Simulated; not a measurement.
# CHAlP+ (singlet): one geometry, many settings

Aim: run CHAlP+ (singlet) at one geometry under a spread of methods and options, and see what each costs and gives.

Program: an electronic-structure code, Gaussian basis. Level of theory: the settings change from run to run. These are calculated values, not measurements.

18 further runs of the same task are left out: 6 that didn't finish, 12 set aside as unsound or not needed. Runs told in other sessions of the task aren't counted.

**1. The geometry**

The geometry is a PBE0/def2-TZVP stationary point (not a proven minimum) of the parent state, kept for this charge and spin.

4 atoms, charge 1, spin multiplicity 1.

Atoms are counted from 1 here; the program's logs count them from 0.

Bond lengths: Al1–C3 1.813 Å, Al1–H4 1.559 Å, P2–C3 1.575 Å. Angles: C3–Al1–H4 180.0°, Al1–C3–P2 180.0°.

**2. MP2 on RHF/STO-3G**

The input, in.yaml:

```yaml
crystal:
  periodic: [false, false, false]
  atoms:
    - {symbol: Al, position_ang: [0.000000, 0.000000, -0.910497]}
    - {symbol: P, position_ang: [0.000000, 0.000000, 2.477321]}
    - {symbol: C, position_ang: [0.000000, 0.000000, 0.902670]}
    - {symbol: H, position_ang: [0.000000, 0.000000, -2.469495]}
basis:
  gaussian: {orbitals: STO-3G, fitting: {mean_field: def2-universal-jkfit}}
total_charge: 1
magnetization: {spin_polarized: false}
correlation: {method: mp2, electrons: valence}
scf: {lower_state_search: off}
```

On the command line:

```console
$ dft run in.yaml --threads 1 --pin off --events-out ev --progress --plain --max-ram 2393MiB
```

The program printed:

```text
Functional definition: HF
  name "HF"
  cite "Fock, Z. Phys. 61, 126 (1930) doi:10.1007/BF01340294"
  parent pbe
  exchange = exact_x
  correlation = 0
these checks for a lower state are left out or cut short: stability, starts, cluster_reference, orbital_swaps, neighbouring_geometries, increment
349 factors; integrals over basis functions are off by at most 8.1e-3 eV
mean field evaluation 1: about -16697.0318 eV, gradient 2.4e1 eV
mean field evaluation 2: about -16697.9648 eV, gradient 2.0e1 eV
mean field evaluation 4: about -16699.1157 eV, gradient 5.5e-1 eV
mean field evaluation 8: about -16699.1177 eV, gradient 1.5e-6 eV
mean field -16699.11769623 eV, -613.6812562680 hartree, gradient 1.5e-6 eV, S^2 0.000000; 0 other end points of the search recorded, 0 dependent functions left out
11 core orbitals not correlated: weight in the atoms' cores, before any rotation towards them, 0.999 or more for the frozen orbitals, at most 0.000 for the correlated occupied ones
reference -16699.11769623 eV, -613.6812562680 hartree; 6, 6 occupied and 7, 7 virtual orbitals, 349 factors
second order -5.28584901 eV of doubles, -0.00000000 eV of singles
Total energy: -16704.40354524 eV, -613.8755076363 hartree
Checks for a lower state left out: stability, starts, cluster_reference, orbital_swaps, neighbouring_geometries, increment
```

It took 0.09 s on 1 thread of Arm Neoverse V2, shared host.

**3. CCSDT on UHF/STO-3G**

The input, in.yaml:

```yaml
crystal:
  periodic: [false, false, false]
  atoms:
    - {symbol: Al, position_ang: [0.000000, 0.000000, -0.910497]}
    - {symbol: P, position_ang: [0.000000, 0.000000, 2.477321]}
    - {symbol: C, position_ang: [0.000000, 0.000000, 0.902670]}
    - {symbol: H, position_ang: [0.000000, 0.000000, -2.469495]}
basis:
  gaussian: {orbitals: STO-3G}
total_charge: 1
magnetization: {spin_polarized: true, initial_magnetization: 0}
correlation: {method: ccsdt, electrons: valence}
```

The command is unchanged.

The program printed (excerpt; [...] marks lines left out):

```text
Functional definition: HF
  name "HF"
  cite "Fock, Z. Phys. 61, 126 (1930) doi:10.1007/BF01340294"
  parent pbe
[...]
410 factors; integrals over basis functions are off by at most 2.6e-8 eV
[...]
mean field -16699.78507789 eV, -613.7057820916 hartree, gradient 1.4e-6 eV, S^2 0.966918; 6 other end points of the search recorded, 0 dependent functions left out
determinant -16699.78507789 eV, -613.7057820916 hartree, with singles and doubles -16704.42114239 eV, -613.8761543196 hartree
determinant -16699.12678077 eV, -613.6815901187 hartree, with singles and doubles -16704.45108908 eV, -613.8772548402 hartree
determinant -16699.78507789 eV, -613.7057820916 hartree, with singles and doubles -16704.44769859 eV, -613.8771302419 hartree
determinant -16699.12678077 eV, -613.6815901187 hartree, with singles and doubles -16704.45527104 eV, -613.8774085244 hartree
determinant -16699.10255471 eV, -613.6806998274 hartree, with singles and doubles -16704.42701136 eV, -613.8763700003 hartree
determinant -16699.10255471 eV, -613.6806998274 hartree, with singles and doubles -16704.42660664 eV, -613.8763551271 hartree
11 core orbitals not correlated: weight in the atoms' cores, before any rotation towards them, 0.999 or more for the frozen orbitals, at most 0.000 for the correlated occupied ones
reference -16699.10255471 eV, -613.6806998274 hartree; 6, 6 occupied and 7, 7 virtual orbitals, 410 factors
second order -5.28619572 eV of doubles, -0.00000000 eV of singles
cycle   1  -4.82455877 eV  change    4.6e-1 eV  update   1.2e-1
[...]
cycle  14  -5.47708113 eV  change    5.0e-7 eV  update   1.1e-6
Total energy: -16704.57963584 eV, -613.8819788465 hartree
```

Run time: 1.6 s. Hardware: 1 thread of Arm Neoverse V2, shared host.

From the report: ⟨S²⟩ of the determinant 0.000 (pure singlet: 0.00); correlation -5.4771 eV; T1 0.010; largest double amplitude 0.11.

**4. CISD/aug-cc-pVDZ**

Changes to in.yaml since step 3:

```diff
@@ -8,5 +8,5 @@
 basis:
-  gaussian: {orbitals: STO-3G}
+  gaussian: {orbitals: aug-cc-pVDZ}
 total_charge: 1
-magnetization: {spin_polarized: true, initial_magnetization: 0}
-correlation: {method: ccsdt, electrons: valence}
+hamiltonian: {pseudopotentials: {relativity: scalar}}
+correlation: {active_space: {ras: {orbitals: [6, 0, 69], electrons: 12, max_holes: 2, max_particles: 2}, fixed_orbitals: true}}
```

Same command.

The program printed:

```text
Functional definition: HF
  name "HF"
  cite "Fock, Z. Phys. 61, 126 (1930) doi:10.1007/BF01340294"
  parent pbe
  exchange = exact_x
  correlation = 0
876 factors; integrals over basis functions are off by at most 1.0e-3 eV
mean field evaluation 1: about -16916.5754 eV, gradient 5.1e1 eV
mean field evaluation 2: about -16916.5761 eV, gradient 5.1e1 eV
mean field evaluation 4: about -16923.5011 eV, gradient 6.3e0 eV
mean field evaluation 8: about -16923.6483 eV, gradient 5.1e-4 eV
mean field -16923.64833290 eV, -621.9326049732 hartree, gradient 1.9e-6 eV, S^2 0.000000; 0 other end points of the search recorded, 0 dependent functions left out
reference -16923.64833290 eV, -621.9326049732 hartree; 17, 17 occupied and 69, 69 virtual orbitals, 876 factors
state -16931.21595071 eV, -622.2107097983 hartree
Total energy: -16931.21595071 eV, -622.2107097983 hartree
Relativity: scalar
```

It took 4.4 s on 1 thread of Arm Neoverse V2, shared host.

From the report: 67,183 determinants.

**5. CCSD(T) on UHF/cc-pVDZ**

The input, in.yaml:

```yaml
crystal:
  periodic: [false, false, false]
  atoms:
    - {symbol: Al, position_ang: [0.000000, 0.000000, -0.910497]}
    - {symbol: P, position_ang: [0.000000, 0.000000, 2.477321]}
    - {symbol: C, position_ang: [0.000000, 0.000000, 0.902670]}
    - {symbol: H, position_ang: [0.000000, 0.000000, -2.469495]}
basis:
  gaussian: {orbitals: cc-pVDZ}
total_charge: 1
magnetization: {spin_polarized: true, initial_magnetization: 0}
correlation: {method: ccsd_t, electrons: valence}
```

Launched as before.

The program printed (excerpt; [...] marks lines left out):

```text
Functional definition: HF
  name "HF"
  cite "Fock, Z. Phys. 61, 126 (1930) doi:10.1007/BF01340294"
  parent pbe
[...]
549 factors; integrals over basis functions are off by at most 1.2e-3 eV
[...]
mean field -16892.73557184 eV, -620.7965819576 hartree, gradient 2.4e-6 eV, S^2 0.509026; 11 other end points of the search recorded, 0 dependent functions left out
determinant -16892.73557184 eV, -620.7965819576 hartree, with singles and doubles -16900.83726399 eV, -621.0943136527 hartree
determinant -16889.84122736 eV, -620.6902167599 hartree, with singles and doubles -16897.05010061 eV, -620.9551379655 hartree
determinant -16887.30752280 eV, -620.5971048346 hartree, with singles and doubles -16893.61883490 eV, -620.8290412763 hartree
determinant -16892.62081400 eV, -620.7923646848 hartree, with singles and doubles -16900.86806528 eV, -621.0954455791 hartree
determinant -16892.73557184 eV, -620.7965819576 hartree, with singles and doubles -16900.84557326 eV, -621.0946190127 hartree
determinant -16892.62081400 eV, -620.7923646848 hartree, with singles and doubles -16900.86771679 eV, -621.0954327725 hartree
11 core orbitals not correlated: weight in the atoms' cores, before any rotation towards them, 1.000 or more for the frozen orbitals, at most 0.000 for the correlated occupied ones
reference -16892.62081400 eV, -620.7923646848 hartree; 6, 6 occupied and 38, 38 virtual orbitals, 549 factors
second order -7.71117072 eV of doubles, -0.00000000 eV of singles
cycle   1  -8.24690524 eV  change   -2.4e-6 eV  update   2.2e-6
perturbative correction -0.45310294 eV, -0.0166512257 hartree
Total energy: -16901.32082217 eV, -621.1120840880 hartree
```

It took 11 s on 1 thread of Arm Neoverse V2, shared host.

From the report: ⟨S²⟩ of the determinant 0.000 (pure singlet: 0.00); correlation -8.7000 eV; T1 0.018; largest double amplitude 0.07.

**6. CCSDT on UHF/6-31G**

Changes to in.yaml since step 5:

```diff
@@ -8,5 +8,7 @@
 basis:
-  gaussian: {orbitals: cc-pVDZ}
+  gaussian: {orbitals: 6-31G}
 total_charge: 1
 magnetization: {spin_polarized: true, initial_magnetization: 0}
-correlation: {method: ccsd_t, electrons: valence}
+correlation: {method: ccsdt, electrons: outside_noble_gas, diis_vectors: 12}
+accuracy: high
+output: {forces: true}
```

Same command.

The program printed (excerpt; [...] marks lines left out):

```text
Functional definition: HF
  name "HF"
  cite "Fock, Z. Phys. 61, 126 (1930) doi:10.1007/BF01340294"
  parent pbe
[...]
798 factors; integrals over basis functions are off by at most 3.9e-9 eV
[...]
mean field -16890.17234819 eV, -620.7023852259 hartree, gradient 2.8e-8 eV, S^2 0.559599; 9 other end points of the search recorded, 0 dependent functions left out
determinant -16890.17234819 eV, -620.7023852259 hartree, with singles and doubles -16895.41935215 eV, -620.8952090648 hartree
determinant -16886.97838047 eV, -620.5850090774 hartree, with singles and doubles -16891.29166925 eV, -620.7435195161 hartree
determinant -16884.17865214 eV, -620.4821209590 hartree, with singles and doubles -16887.67377055 eV, -620.6105641912 hartree
determinant -16890.02279011 eV, -620.6968890679 hartree, with singles and doubles -16895.42384128 eV, -620.8953740373 hartree
[...]
11 core orbitals not correlated: weight in the atoms' cores, before any rotation towards them, 1.000 or more for the frozen orbitals, at most 0.000 for the correlated occupied ones
reference -16890.02279011 eV, -620.6968890679 hartree; 6, 6 occupied and 20, 20 virtual orbitals, 798 factors
second order -5.18541304 eV of doubles, -0.00000000 eV of singles
cycle   1  -5.00166104 eV  change    1.8e-1 eV  update   1.1e-1
[...]
cycle  23  -5.66913202 eV  change   2.7e-10 eV  update  6.9e-10
[...]
Total energy: -16895.69192213 eV, -620.9052258270 hartree
Atom 0 at     0.000000     0.000000    -0.910497 Å, force    -0.000000    -0.000000    -1.046352 eV/Å
Atom 1 at     0.000000     0.000000     2.477321 Å, force    -0.000000    -0.000000     1.979109 eV/Å
Atom 2 at     0.000000     0.000000     0.902670 Å, force     0.000000     0.000000    -0.621155 eV/Å
Atom 3 at     0.000000     0.000000    -2.469495 Å, force     0.000000     0.000000    -0.311603 eV/Å
Dipole moment:     0.000000    -0.000000    -1.004316 e Å
```

Run time: 41 s. Hardware: 1 thread of Arm Neoverse V2, shared host; peak memory 0.5 GiB.

From the report: ⟨S²⟩ of the determinant 0.000 (pure singlet: 0.00); correlation -5.6691 eV; T1 0.017; largest double amplitude 0.08.

**7. All runs side by side**

| level | correlated | functions | energy (eV) | time |
| --- | --- | --- | --- | --- |
| MP2 on RHF/STO-3G | valence | 24 | -16704.4035 | 0.09 s |
| CCSDT on UHF/STO-3G | valence | 24 | -16704.5796 | 1.6 s |
| CISD/aug-cc-pVDZ (relativity set) | valence | 86 | -16931.2160 | 4.4 s |
| CCSD(T) on UHF/cc-pVDZ | valence | 55 | -16901.3208 | 11 s |
| CCSDT on UHF/6-31G | outside noble gas | 37 | -16895.6919 | 41 s |

**8. Summary of results**

```
quantity                      value
    runs                          5
quickest  MP2 on RHF/STO-3G, 0.09 s
 slowest   CCSDT on UHF/6-31G, 41 s
```

Total energies in different bases, with other cores or another treatment of relativity can't be set against each other. CCSDT on UHF/6-31G took 456 times as long as MP2 on RHF/STO-3G; the jobs differ in more than the method.
